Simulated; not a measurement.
# Si₂ (singlet): wave-function methods side by side, cc-pVDZ

How much of the correlation energy of Si₂ (singlet) does each wave-function method recover here?

Computed with an electronic-structure code, Gaussian basis. Level: cc-pVDZ, core rule «outside noble gas», up to 10 orbitals frozen.

The runs, in order: UHF; CCSD(T) on RHF; CCSD(T) on UHF; BCCD(T) on RHF; CISD; CCSDT(Q) on RHF; CCSDT(Q) on UHF; CISDTQ; CCSDTQ on RHF; CASSCF and MRCISD+Q, 8 electrons in 8 orbitals; CASSCF and NEVPT2, 8 electrons in 8 orbitals.

11 further runs of the same task are left out: 1 that didn't finish, 10 set aside as unsound or not needed.

## (1) The system

The geometry is a PBE0/def2-TZVP stationary point (not a proven minimum).

2 atoms, charge 0, spin multiplicity 1.

Atoms are counted from 1 here; the program's logs count them from 0.

Bond lengths: Si1–Si2 2.286 Å.

In the tables R marks a restricted determinant and U an unrestricted one; 'valence' is the active space of 8 electrons in 8 orbitals; energies count from the table's Hartree-Fock row.

## (2) UHF

in.yaml reads:

```yaml
crystal:
  periodic: [false, false, false]
  atoms:
    - {symbol: Si, position_ang: [0.000000, 0.000000, 0.000000]}
    - {symbol: Si, position_ang: [0.000000, 0.000000, 2.286080]}
basis:
  gaussian: {orbitals: cc-pVDZ}
magnetization: {spin_polarized: true, initial_magnetization: 0}
hamiltonian: {xc: hf}
output: {orbitals: {seedname: orbitals}}
```

Command:

```bash
dft run in.yaml --threads 1 --pin off --events-out ev --progress --plain --max-ram 2393MiB
```

Output:

```text
Functional definition: HF
  name "HF"
  cite "Fock, Z. Phys. 61, 126 (1930) doi:10.1007/BF01340294"
  parent pbe
  exchange = exact_x
  correlation = 0
370 factors; integrals over basis functions are off by at most 9.7e-4 eV
mean field evaluation 1: about -15718.5182 eV, gradient 4.3e0 eV
mean field evaluation 2: about -15718.6469 eV, gradient 4.1e0 eV
mean field evaluation 4: about -15718.8930 eV, gradient 4.4e-1 eV
mean field evaluation 8: about -15718.8974 eV, gradient 1.8e-3 eV
mean field evaluation 16: about -15719.0004 eV, gradient 7.7e-1 eV
mean field evaluation 32: about -15721.3455 eV, gradient 2.3e-5 eV
mean field evaluation 64: about -15718.7695 eV, gradient 1.3e-1 eV
mean field evaluation 96: about -15721.1869 eV, gradient 8.6e-1 eV
mean field evaluation 128: about -15720.5848 eV, gradient 4.3e0 eV
mean field evaluation 160: about -15721.3087 eV, gradient 5.4e-2 eV
mean field evaluation 192: about -15721.3089 eV, gradient 5.5e-2 eV
mean field evaluation 224: about -15720.2027 eV, gradient 5.9e0 eV
mean field evaluation 256: about -15721.3176 eV, gradient 2.2e-1 eV
mean field evaluation 288: about -15721.3180 eV, gradient 2.6e-6 eV
mean field -15721.34549343 eV, -577.7487905728 hartree, gradient 6.0e-6 eV, S^2 1.651057; 8 other end points of the search recorded, 0 dependent functions left out
reference -15721.34549343 eV, -577.7487905728 hartree; 14, 14 occupied and 22, 22 virtual orbitals, 370 factors
Total energy: -15721.34549343 eV, -577.7487905728 hartree
```

It took 1.1 s on 1 thread of Arm Neoverse V2, shared host.

From the report: ⟨S²⟩ of the determinant 1.651 (pure singlet: 0.00). The determinant is far from a pure spin state, so its energy mixes those of several spin states (harmless only where they are near-degenerate, as at dissociation).

The unrestricted solution breaks the spin symmetry, so the restricted determinant is unstable here.

## (3) CCSD(T) on RHF

in.yaml reads:

```yaml
crystal:
  periodic: [false, false, false]
  atoms:
    - {symbol: Si, position_ang: [0.000000, 0.000000, 0.000000]}
    - {symbol: Si, position_ang: [0.000000, 0.000000, 2.286080]}
basis:
  gaussian: {orbitals: cc-pVDZ}
magnetization: {spin_polarized: false}
correlation: {method: ccsd_t, electrons: outside_noble_gas}
```

Same command.

Output, shortened:

```text
Functional definition: HF
  name "HF"
  cite "Fock, Z. Phys. 61, 126 (1930) doi:10.1007/BF01340294"
  parent pbe
[...]
370 factors; integrals over basis functions are off by at most 9.7e-4 eV
[...]
mean field -15720.47157572 eV, -577.7166746894 hartree, gradient 5.9e-7 eV, S^2 0.000000; 9 other end points of the search recorded, 0 dependent functions left out; unrestricted orbitals would lower it
determinant -15720.47157572 eV, -577.7166746894 hartree, with singles and doubles -15725.34925569 eV, -577.8959261221 hartree
determinant -15718.89735989 eV, -577.6588233248 hartree, with singles and doubles -15724.79071159 eV, -577.8754000051 hartree
10 core orbitals not correlated: weight in the atoms' cores, before any rotation towards them, 1.000 or more for the frozen orbitals, at most 0.000 for the correlated occupied ones
reference -15720.47157572 eV, -577.7166746894 hartree; 4, 4 occupied and 22, 22 virtual orbitals, 370 factors
second order -3.84942291 eV of doubles, -0.00000000 eV of singles
cycle   1  -4.87776188 eV  change   -8.2e-5 eV  update   3.1e-3
[...]
cycle   9  -4.87903016 eV  change    6.1e-6 eV  update   9.4e-6
perturbative correction -0.24262300 eV, -0.0089162309 hartree
Total energy: -15725.59322888 eV, -577.9048919714 hartree
```

Run time: 0.54 s. Hardware: 1 thread of Arm Neoverse V2, shared host.

From the report: correlation -5.1217 eV; T1 0.019; largest double amplitude 0.18.

## (4) CCSD(T) on UHF

in.yaml, as its differences from that of step 3:

```diff
@@ -7,3 +7,3 @@
   gaussian: {orbitals: cc-pVDZ}
-magnetization: {spin_polarized: false}
+magnetization: {spin_polarized: true, initial_magnetization: 0}
 correlation: {method: ccsd_t, electrons: outside_noble_gas}
```

Same command.

Output, shortened:

```text
Functional definition: HF
  name "HF"
  cite "Fock, Z. Phys. 61, 126 (1930) doi:10.1007/BF01340294"
  parent pbe
[...]
370 factors; integrals over basis functions are off by at most 9.7e-4 eV
[...]
mean field -15721.34549343 eV, -577.7487905728 hartree, gradient 1.6e-6 eV, S^2 1.651055; 32 other end points of the search recorded, 0 dependent functions left out
determinant -15721.34549343 eV, -577.7487905728 hartree, with singles and doubles -15725.53949804 eV, -577.9029173994 hartree
determinant -15721.31797043 eV, -577.7477791211 hartree, with singles and doubles -15725.75757999 eV, -577.9109317635 hartree
determinant -15721.15436993 eV, -577.7417669136 hartree, with singles and doubles -15725.51701548 eV, -577.9020911805 hartree
determinant -15720.86602578 eV, -577.7311704616 hartree, with singles and doubles -15725.55885495 eV, -577.9036287526 hartree
[...]
determinant -15721.31797043 eV, -577.7477791211 hartree, with singles and doubles -15725.76073379 eV, -577.9110476634 hartree
determinant -15721.15436993 eV, -577.7417669136 hartree, with singles and doubles -15725.53558697 eV, -577.9027736703 hartree
determinant -15720.86602578 eV, -577.7311704616 hartree, with singles and doubles -15725.56135148 eV, -577.9037204985 hartree
10 core orbitals not correlated: weight in the atoms' cores, before any rotation towards them, 1.000 or more for the frozen orbitals, at most 0.000 for the correlated occupied ones
reference -15721.31797043 eV, -577.7477791211 hartree; 4, 4 occupied and 22, 22 virtual orbitals, 370 factors
second order -3.52120003 eV of doubles, -0.00000000 eV of singles
cycle   1  -4.44276379 eV  change   -4.2e-7 eV  update   1.2e-6
perturbative correction -0.23529114 eV, -0.0086467898 hartree
WARN: the results are in doubt because among natural orbitals full CI differs from the method by +0.493 eV
Total energy: -15725.99602535 eV, -577.9196944687 hartree
In doubt: among natural orbitals full CI differs from the method by +0.493 eV
```

Run time: 8 s. Hardware: 1 thread of Arm Neoverse V2, shared host.

From the report: ⟨S²⟩ of the determinant 1.014 (pure singlet: 0.00); correlation -4.6781 eV; T1 0.016; largest double amplitude 0.12. The determinant is far from a pure spin state, so its energy mixes those of several spin states (harmless only where they are near-degenerate, as at dissociation). The program marks this result as in doubt; its last lines say why.

## (5) BCCD(T) on RHF

in.yaml reads:

```yaml
crystal:
  periodic: [false, false, false]
  atoms:
    - {symbol: Si, position_ang: [0.000000, 0.000000, 0.000000]}
    - {symbol: Si, position_ang: [0.000000, 0.000000, 2.286080]}
basis:
  gaussian: {orbitals: cc-pVDZ}
magnetization: {spin_polarized: false}
correlation: {method: bccd_t, electrons: outside_noble_gas}
```

Same command.

Output, shortened:

```text
Functional definition: HF
  name "HF"
  cite "Fock, Z. Phys. 61, 126 (1930) doi:10.1007/BF01340294"
  parent pbe
[...]
370 factors; integrals over basis functions are off by at most 9.7e-4 eV
[...]
mean field -15720.47157572 eV, -577.7166746894 hartree, gradient 5.9e-7 eV, S^2 0.000000; 9 other end points of the search recorded, 0 dependent functions left out; unrestricted orbitals would lower it
determinant -15720.47157572 eV, -577.7166746894 hartree, with singles and doubles -15725.34925569 eV, -577.8959261221 hartree
determinant -15718.89735989 eV, -577.6588233248 hartree, with singles and doubles -15724.79071159 eV, -577.8754000051 hartree
10 core orbitals not correlated: weight in the atoms' cores, before any rotation towards them, 1.000 or more for the frozen orbitals, at most 0.000 for the correlated occupied ones
reference -15720.47157572 eV, -577.7166746894 hartree; 4, 4 occupied and 22, 22 virtual orbitals, 370 factors
second order -3.84942291 eV of doubles, -0.00000000 eV of singles
cycle   1  -4.86703413 eV  change    1.1e-2 eV  update   5.0e-3
[...]
cycle  11  -4.86807263 eV  change    3.4e-6 eV  update   3.8e-6
perturbative correction -0.25301912 eV, -0.0092982810 hartree
Total energy: -15725.59266747 eV, -577.9048713399 hartree
```

Wall time 0.63 s (1 thread of Arm Neoverse V2, shared host).

From the report: correlation -5.1211 eV; largest double amplitude 0.18.

## (6) CISD

in.yaml, as its differences from that of step 5:

```diff
@@ -7,3 +7,2 @@
   gaussian: {orbitals: cc-pVDZ}
-magnetization: {spin_polarized: false}
-correlation: {method: bccd_t, electrons: outside_noble_gas}
+correlation: {active_space: {ras: {orbitals: [4, 0, 22], electrons: 8, max_holes: 2, max_particles: 2}, fixed_orbitals: true}}
```

Launched as before.

Output:

```text
Functional definition: HF
  name "HF"
  cite "Fock, Z. Phys. 61, 126 (1930) doi:10.1007/BF01340294"
  parent pbe
  exchange = exact_x
  correlation = 0
370 factors; integrals over basis functions are off by at most 9.7e-4 eV
mean field evaluation 1: about -15718.6333 eV, gradient 6.1e0 eV
mean field evaluation 2: about -15718.6377 eV, gradient 6.1e0 eV
mean field evaluation 4: about -15718.8931 eV, gradient 6.1e-1 eV
mean field evaluation 8: about -15718.8974 eV, gradient 2.2e-4 eV
mean field evaluation 16: about -15720.4754 eV, gradient 5.4e-2 eV
mean field evaluation 32: about -15720.4716 eV, gradient 3.2e-2 eV
mean field -15720.47157572 eV, -577.7166746894 hartree, gradient 5.9e-7 eV, S^2 0.000000; 8 other end points of the search recorded, 0 dependent functions left out
reference -15720.47157572 eV, -577.7166746894 hartree; 14, 14 occupied and 22, 22 virtual orbitals, 370 factors
state -15724.89908058 eV, -577.8793824918 hartree
Total energy: -15724.89908058 eV, -577.8793824918 hartree
```

Wall time 0.9 s (1 thread of Arm Neoverse V2, shared host).

From the report: 1,475 determinants.

## (7) CCSDT(Q) on RHF

in.yaml reads:

```yaml
crystal:
  periodic: [false, false, false]
  atoms:
    - {symbol: Si, position_ang: [0.000000, 0.000000, 0.000000]}
    - {symbol: Si, position_ang: [0.000000, 0.000000, 2.286080]}
basis:
  gaussian: {orbitals: cc-pVDZ}
magnetization: {spin_polarized: false}
correlation: {method: ccsdt_q, electrons: outside_noble_gas}
```

Launched as before.

Output, shortened:

```text
Functional definition: HF
  name "HF"
  cite "Fock, Z. Phys. 61, 126 (1930) doi:10.1007/BF01340294"
  parent pbe
[...]
659 factors; integrals over basis functions are off by at most 1.3e-7 eV
[...]
mean field -15720.47158990 eV, -577.7166752105 hartree, gradient 1.4e-6 eV, S^2 0.000000; 9 other end points of the search recorded, 0 dependent functions left out; unrestricted orbitals would lower it
determinant -15720.47158990 eV, -577.7166752105 hartree, with singles and doubles -15725.34929223 eV, -577.8959274647 hartree
determinant -15718.89737924 eV, -577.6588240359 hartree, with singles and doubles -15724.79073113 eV, -577.8754007231 hartree
10 core orbitals not correlated: weight in the atoms' cores, before any rotation towards them, 1.000 or more for the frozen orbitals, at most 0.000 for the correlated occupied ones
reference -15720.47158990 eV, -577.7166752105 hartree; 4, 4 occupied and 22, 22 virtual orbitals, 659 factors
second order -3.84946922 eV of doubles, -0.00000000 eV of singles
cycle   1  -4.48484029 eV  change   -6.4e-1 eV  update   1.0e-1
[...]
cycle  27  -5.19169238 eV  change    1.3e-7 eV  update   3.3e-7
perturbative correction -0.06109331 eV, -0.0022451376 hartree
Total energy: -15725.72437558 eV, -577.9097115239 hartree
```

Run time: 1.8 s. Hardware: 1 thread of Arm Neoverse V2, shared host.

From the report: correlation -5.2528 eV; T1 0.019; largest double amplitude 0.44.

[end of part 1 of 2]
